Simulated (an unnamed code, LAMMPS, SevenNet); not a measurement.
**Ladder of methods for the elastic constant C44 of hcp Zn**

Reference value: 45.9 GPa (measured, 0 K, extrapolated to 0 K; zero-point effects included; as tabulated in Galib et al. (2023), arXiv:2209.08184).

```json
[
 {"level (code)": "COMB comb3 (LAMMPS)", "value (GPa)": "32.6", "cell (Å³/atom)": "15.27", "difference (%)": "-29"},
 {"level (code)": "SevenNet-0 (SevenNet)", "value (GPa)": "7.0", "cell (Å³/atom)": "15.47", "difference (%)": "-85"},
 {"level (code)": "LDA (unnamed code)", "value (GPa)": "45.9", "cell (Å³/atom)": "13.62", "difference (%)": "0.0"},
 {"level (code)": "PBE (unnamed code)", "value (GPa)": "32.1", "cell (Å³/atom)": "15.24", "difference (%)": "-30"},
 {"level (code)": "PBEsol (unnamed code)", "value (GPa)": "43.2", "cell (Å³/atom)": "14.22", "difference (%)": "-5.9"},
 {"level (code)": "r²SCAN (unnamed code)", "value (GPa)": "43.6", "cell (Å³/atom)": "14.47", "difference (%)": "-5.0"}
]
```

Leaving aside COMB comb3, which can be fitted to such values or carry a doubt: Of these levels LDA (0.0 %) comes nearest. Farthest off: SevenNet-0 (-85 %). Within 10 %: LDA, PBEsol, r²SCAN.

The reference is extrapolated to 0 K but still includes zero-point effects, while the calculations are for a static lattice, so the differences are not the levels' errors alone.  Each level is taken at its own relaxed cell. Cutoffs differ between the levels. The unnamed code's density-functional and Hartree–Fock values are scalar-relativistic unless marked +SOC, with PAW data made under PBE.

Empirical potentials (COMB comb3) are fitted to chosen data, which need not cover the solid at hand: agreement can be built in, and what lay outside the fit can be far off. Machine-learned potentials (SevenNet-0) are trained on DFT data, which may include these solids.

Differences are worked out from the printed values.

The unnamed code is a quantum-chemistry and plane-wave program.
